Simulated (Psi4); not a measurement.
# N2 (SMILES N#N) at TPSS/def2-TZVPPD

Aim: the vertical ionisation energy of N2 at TPSS/def2-TZVPPD, from 2 runs. 

Program for the calculation: Psi4 1.11.

**Experimental background.**

NIST CCCBDB quotes, for the gas: vertical ionisation energy 15.58 eV.

How close the calculation comes is told below.

## 1. Starting point

N2 has 2 atoms, charge 0, and is taken as a singlet. As SMILES, `N#N`. The coordinates come from a PBE0-D4/def2-TZVP relaxation.

Bond lengths: N1–N2 1.090 Å.

## 2. A single-point energy at TPSS/def2-TZVPPD

input.inp reads:

```
memory 1.6 GB

molecule {
  N
  N 1 1.089558
  symmetry c1
}

set basis def2-TZVPPD
set reference rks
set puream true
set e_convergence 1e-09
set d_convergence 1e-08
set scf_type pk
set dft_radial_points 99
set dft_spherical_points 590

result, w = energy('tpss', return_wfn=True)
oeprop(w, 'MULLIKEN_CHARGES', 'LOWDIN_CHARGES', 'MAYER_INDICES', title='TPSS')
```

Started as:

```bash
$ psi4 -i input.inp -o input.out -n 1
```

input.out, shortened:

```text
[...]
  Running in c1 symmetry.
[...]
  Nuclear repulsion =   23.798350636524169
[...]
  Multiplicity = 1
[...]
  Nalpha       = 7
  Nbeta        = 7
[...]
    Number of basis functions: 74
[...]
   @RKS iter   1:  -109.51165823611831   -3.67168e-01   5.91997e-03 ADIIS/DIIS
[...]
   @RKS iter   7:  -109.58898350801465   -8.92442e-12   7.88469e-09 DIIS
[...]
    Orbital Energies [Eh]
    ---------------------
    Doubly Occupied:
       1A    -14.197297     2A    -14.195900     3A     -1.058155
       4A     -0.506229     5A     -0.430507     6A     -0.430507
       7A     -0.383036
[...]
  @RKS Final Energy:  -109.58898350801465
   => Energetics <=
    Nuclear Repulsion Energy =             23.7983506365241695
    One-Electron Energy =                -194.9523878136738801
    Two-Electron Energy =                  75.3056812527524073
    DFT Exchange-Correlation Energy =     -13.7406275836173322
    Empirical Dispersion Energy =           0.0000000000000000
    VV10 Nonlocal Energy =                  0.0000000000000000
    Total Energy =                       -109.5889835080146497
[...]
 Multipole Moments:
 ------------------------------------------------------------------------------------
     Multipole            Electronic (a.u.)      Nuclear  (a.u.)        Total (a.u.)
 ------------------------------------------------------------------------------------
 L = 1.  Multiply by 2.5417464519 to convert [e a0] to [Debye]
 Dipole X            :         -0.0000000            0.0000000           -0.0000000
 Dipole Y            :         -0.0000000            0.0000000           -0.0000000
 Dipole Z            :         -0.0000000            0.0000000           -0.0000000
 Magnitude           :                                                    0.0000000
[...]
  Mulliken Charges: (a.u.)
   Center  Symbol    Alpha    Beta     Spin     Total
       1     N     3.50000  3.50000  0.00000  0.00000
       2     N     3.50000  3.50000  0.00000 -0.00000
   Total alpha =  7.00000, Total beta =  7.00000, Total charge =  0.00000
  Lowdin Charges: (a.u.)
   Center  Symbol    Alpha    Beta     Spin     Total
       1     N     3.50000  3.50000  0.00000  0.00000
       2     N     3.50000  3.50000  0.00000 -0.00000
  Total alpha =  7.00000, Total beta =  7.00000, Total charge =  0.00000
[...]
```

Run time: 8.7 s. Hardware: 1 thread of Intel Xeon Platinum 8375C at 2.90GHz (Ice Lake), shared host; peak memory 0.84 GiB.

## 3. The doublet cation: energy and gradient at UTPSS/def2-TZVPPD

n2.inp reads:

```
memory 1.6 GB

molecule {
  1 2
  N      0.465500    -0.150300     0.239800
  N     -0.465500     0.150300    -0.239800
  units angstrom
  symmetry c1
  no_reorient
  no_com
}

set globals {
  basis                def2-TZVPPD
  reference            uks
  puream               true
  e_convergence        1e-09
  d_convergence        1e-08
  scf_type             pk
  dft_radial_points    99
  dft_spherical_points 590
  maxiter              200
}

gradient('tpss')
print_variables()
```

Started as:

```bash
$ psi4 -i n2.inp -o n2.out -n 1
```

n2.out, shortened:

```text
[...]
  Running in c1 symmetry.
[...]
  Nuclear repulsion =   23.798341769446314
[...]
  Multiplicity = 2
[...]
  Nalpha       = 7
  Nbeta        = 6
[...]
    Number of basis functions: 74
[...]
   @UKS iter   1:  -109.00677882705668    1.37711e-01   2.92744e-03 DIIS/ADIIS
[...]
   @UKS iter   8:  -109.02266018632857   -2.98428e-13   1.42773e-09 DIIS
[...]
   @S^2 Observed:                7.531834488E-01
[...]
  @UKS Final Energy:  -109.02266018632857
   => Energetics <=
    Nuclear Repulsion Energy =             23.7983417694463135
    One-Electron Energy =                -188.7484268726777827
    Two-Electron Energy =                  69.2710925168757683
    DFT Exchange-Correlation Energy =     -13.3436675999728749
    Empirical Dispersion Energy =           0.0000000000000000
    VV10 Nonlocal Energy =                  0.0000000000000000
    Total Energy =                       -109.0226601863285651
[...]
 Multipole Moments:
 ------------------------------------------------------------------------------------
     Multipole            Electronic (a.u.)      Nuclear  (a.u.)        Total (a.u.)
 ------------------------------------------------------------------------------------
 L = 1.  Multiply by 2.5417464519 to convert [e a0] to [Debye]
 Dipole X            :          0.0000010            0.0000000            0.0000010
 Dipole Y            :         -0.0000003            0.0000000           -0.0000003
 Dipole Z            :          0.0000005            0.0000000            0.0000005
 Magnitude           :                                                    0.0000011
[...]
  -Total Gradient:
     Atom            X                  Y                   Z
    ------   -----------------  -----------------  -----------------
       1       -0.055883898363     0.018043716271    -0.028788311122
       2        0.055883898363    -0.018043716271     0.028788311122
[...]
```

Run time: 17 s. Hardware: 1 thread of Intel Xeon Platinum 8375C at 2.90GHz (Ice Lake), shared host; peak memory 0.84 GiB.

## 4. Summary of results

At TPSS/def2-TZVPPD:

| quantity | value |
| --- | --- |
| singlet N2: total energy | -109.58898 Eh |
| singlet N2: dipole moment | 0.00 D |
| singlet N2: HOMO energy | -10.42 eV |
| singlet N2: LUMO energy | -1.63 eV |
| singlet N2: HOMO–LUMO gap | 8.79 eV |
| doublet cation: total energy | -109.02266 Eh |
| doublet cation: HOMO energy (highest over α and β) | -22.69 eV |
| doublet cation: LUMO energy (lowest over α and β) | -20.45 eV |
| doublet cation: ⟨S²⟩ | 0.753 |
| doublet cation: largest force on an atom | 3.363 eV/Å |
| vertical ionisation energy (to the doublet cation) | 15.410 eV |

In words: The vertical ionisation energy comes to 15.41 eV (1487 kJ/mol). −ε(HOMO) before ionisation, 10.42 eV, is 4.99 eV below this ionisation energy. The measured vertical value is 15.58 eV (NIST CCCBDB): this level is 0.17 eV (1.1 %) too low.
